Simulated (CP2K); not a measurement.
# S2O (SMILES O=S=S) at PM3

Aim: the energy change on altering one bond length of S2O at PM3, from 2 runs. 

The results are computed with CP2K 2026.2.

7 further runs of the same task are left out: 6 that didn't finish, 1 set aside as unsound or not needed.

**What was measured.**

From NIST CCCBDB, for the gas: dipole moment 1.47 D.

The results are compared with them further down.

**1. The structure to begin with**

The species is S2O (3 atoms), meant as a singlet with charge 0. As SMILES, `O=S=S`. The coordinates come from a PBE0-D4/def2-TZVP relaxation.

Bond lengths: O1–S2 1.453 Å, S2–S3 1.880 Å. Angles: O1–S2–S3 117.8°.

**2. A single-point energy at PM3**

Contents of calc.inp:

```
&GLOBAL
 PROJECT_NAME calc
 RUN_TYPE ENERGY
 PRINT_LEVEL MEDIUM
&END GLOBAL

&FORCE_EVAL
 METHOD Quickstep
 &DFT
  &QS
   METHOD PM3
   EPS_DEFAULT 1.0E-10
   &SE
    &COULOMB
     CUTOFF [angstrom] 50
     RC_RANGE [angstrom] 0
    &END COULOMB
    &EXCHANGE
     CUTOFF [angstrom] 50
     RC_RANGE [angstrom] 0
    &END EXCHANGE
   &END SE
  &END QS
  &POISSON
   PERIODIC NONE
   POISSON_SOLVER ANALYTIC
  &END POISSON
  &SCF
   SCF_GUESS ATOMIC
   EPS_SCF 1.0E-06
   MAX_SCF 80
   ADDED_MOS 8
   &DIAGONALIZATION
    ALGORITHM STANDARD
   &END DIAGONALIZATION
   &MIXING
    METHOD DIRECT_P_MIXING
    ALPHA 0.4
   &END MIXING
  &END SCF
  &PRINT
   &MOMENTS
    PERIODIC F
    REFERENCE COM
    MAX_MOMENT 1
   &END MOMENTS
   &MO ON
    ENERGIES T
    OCCUPATION_NUMBERS T
    NDIGITS 6
    &EACH
     QS_SCF 0
    &END EACH
    ADD_LAST NUMERIC
   &END MO
   &HIRSHFELD OFF
   &END HIRSHFELD
  &END PRINT
 &END DFT
 &SUBSYS
  &CELL
   ABC 9.5 10.2 9.1
   PERIODIC NONE
  &END CELL
  &COORD
   O      0.451630     1.204020     0.493170
   S      0.529120    -0.205510     0.148940
   S     -0.980740    -0.998510    -0.642110
  &END COORD
  &TOPOLOGY
   &CENTER_COORDINATES
   &END CENTER_COORDINATES
  &END TOPOLOGY
 &END SUBSYS
&END FORCE_EVAL
```

On the command line:

```console
$ OMP_NUM_THREADS=1 cp2k.psmp -i calc.inp -o calc.out
```

The log of the run:

```text
CP2K| version string:                                       CP2K version 2026.2
[...]
 GLOBAL| Method name                                                        CP2K
[...]
 GLOBAL| Run type                                                         ENERGY
[...]
 *** WARNING in qs_environment.F:2210 :: More added MOs requested than     ***
 *** available. The full set of unoccupied MOs will be used. Use           ***
 *** 'ADDED_MOS -1' to always use all available MOs and to get rid of this ***
[...]
                             - Atoms:                                          3
[...]
                             - Spherical basis functions:                     12
[...]
 Number of electrons:                                                         18
[...]
     1 P_Mix/Diag. 0.40E+00    0.0     0.69922276       -22.0725390841 -2.21E+01
[...]
    21 DIIS/Diag.  0.17E-06    0.0     0.00000071       -24.3991932558 -1.49E-12
  *** SCF run converged in    21 steps ***
  Core-core repulsion energy [eV]:                            659.24092479901458
  Core Hamiltonian energy [eV]:                             -1060.44216279859370
  Two-electron integral energy [eV]:                         -525.46915095033694
  Electronic energy [eV]:                                   -1323.17673827376211
  Total energy [eV]:                                         -663.93581347474753
  Atomic reference energy [eV]:                               664.59116056649202
  Heat of formation [kcal/mol]:                                15.11266415304430
[...]
 SE_DIPOLE| Moment [Debye]         -2.23031030       0.88709795      -0.62227535
 SE_DIPOLE| Derivative [a.u.]       0.00000000       0.00000000       0.00000000
 ENERGY| Total FORCE_EVAL ( QS ) energy [hartree]            -24.399193255832124
[...]
```

Wall time 0.28 s (1 thread of Arm Neoverse V1, shared host).

**3. The distorted shape**

Contents of mol.inp:

```
&GLOBAL
 PROJECT_NAME mol
 RUN_TYPE ENERGY
 PRINT_LEVEL MEDIUM
&END GLOBAL
&FORCE_EVAL
 METHOD QUICKSTEP
 &DFT
  &QS
   METHOD PM3
   EPS_DEFAULT 1.0E-10
   &SE
    &COULOMB
     CUTOFF [angstrom] 50
     RC_RANGE [angstrom] 0
    &END COULOMB
    &EXCHANGE
     CUTOFF [angstrom] 50
     RC_RANGE [angstrom] 0
    &END EXCHANGE
   &END SE
  &END QS
  &POISSON
   PERIODIC NONE
   POISSON_SOLVER ANALYTIC
  &END POISSON
  &SCF
   SCF_GUESS ATOMIC
   EPS_SCF 1.0E-06
   MAX_SCF 80
   ADDED_MOS 8
   &DIAGONALIZATION
    ALGORITHM STANDARD
   &END DIAGONALIZATION
   &MIXING
    METHOD DIRECT_P_MIXING
    ALPHA 0.4
   &END MIXING
  &END SCF
  &PRINT
   &MOMENTS
    PERIODIC F
    REFERENCE COM
    MAX_MOMENT 1
   &END MOMENTS
   &MO ON
    ENERGIES T
    OCCUPATION_NUMBERS T
    NDIGITS 6
    &EACH
     QS_SCF 0
    &END EACH
    ADD_LAST NUMERIC
   &END MO
   &HIRSHFELD OFF
   &END HIRSHFELD
  &END PRINT
 &END DFT
 &SUBSYS
  &CELL
   ABC 9.5 10.9 9.3
   PERIODIC NONE
  &END CELL
  &COORD
   O      0.412887     1.908753     0.665277
   S      0.529120    -0.205510     0.148940
   S     -0.980740    -0.998510    -0.642110
  &END COORD
  &TOPOLOGY
   &CENTER_COORDINATES
   &END CENTER_COORDINATES
  &END TOPOLOGY
 &END SUBSYS
&END FORCE_EVAL
```

On the command line:

```console
$ OMP_NUM_THREADS=1 cp2k.psmp mol.inp > mol.out
```

The log of the run:

```text
CP2K| version string:                                       CP2K version 2026.2
[...]
 GLOBAL| Method name                                                        CP2K
[...]
 GLOBAL| Run type                                                         ENERGY
[...]
 *** WARNING in qs_environment.F:2210 :: More added MOs requested than     ***
 *** available. The full set of unoccupied MOs will be used. Use           ***
 *** 'ADDED_MOS -1' to always use all available MOs and to get rid of this ***
[...]
                             - Atoms:                                          3
[...]
                             - Spherical basis functions:                     12
[...]
 Number of electrons:                                                         18
[...]
     1 P_Mix/Diag. 0.40E+00    0.0     0.66104502       -22.3172162747 -2.23E+01
[...]
    34 DIIS/Diag.  0.23E-06    0.0     0.00000050       -24.2357901117 -6.64E-13
  *** SCF run converged in    34 steps ***
  Core-core repulsion energy [eV]:                            561.70477724090415
  Core Hamiltonian energy [eV]:                             -1043.45108261940959
  Two-electron integral energy [eV]:                         -355.48616483825703
  Electronic energy [eV]:                                   -1221.19416503853790
  Total energy [eV]:                                         -659.48938779763387
  Atomic reference energy [eV]:                               664.59116056649202
  Heat of formation [kcal/mol]:                               117.64968428509557
[...]
 SE_DIPOLE| Moment [Debye]          0.15791769       3.07369164       0.87635382
 SE_DIPOLE| Derivative [a.u.]       0.00000000       0.00000000       0.00000000
 ENERGY| Total FORCE_EVAL ( QS ) energy [hartree]            -24.235790111745342
[...]
```

Wall time 0.28 s (1 thread of Arm Neoverse V1, shared host).

**4. Summary of results**

Level: PM3.

| quantity | value |
| --- | --- |
| first shape: total energy | -24.39919 Eh |
| first shape: dipole moment | 2.48 D |
| first shape: HOMO energy | -9.79 eV |
| first shape: LUMO energy | -3.02 eV |
| first shape: HOMO–LUMO gap | 6.77 eV |
| first shape: heat of formation | 15.1 kcal/mol |
| distorted shape: total energy | -24.23579 Eh |
| distorted shape: dipole moment | 3.20 D |
| distorted shape: HOMO energy | -9.93 eV |
| distorted shape: LUMO energy | -4.27 eV |
| distorted shape: HOMO–LUMO gap | 5.66 eV |
| distorted shape: heat of formation | 117.6 kcal/mol |
| energy change with the O1–S2 bond stretched from 1.453 to 2.180 Å | 4.446 eV |

What this shows: With the O1–S2 bond stretched from 1.453 to 2.180 Å the energy rises by 4.45 eV (103 kcal/mol). The first shape isn't relaxed at this level, so the change isn't measured from a minimum. A restricted reference can't describe the breaking bond well at this length. Experiment gives 1.47 D for the dipole moment (NIST CCCBDB), so the computed value is 1.01 D (69 %) too high.
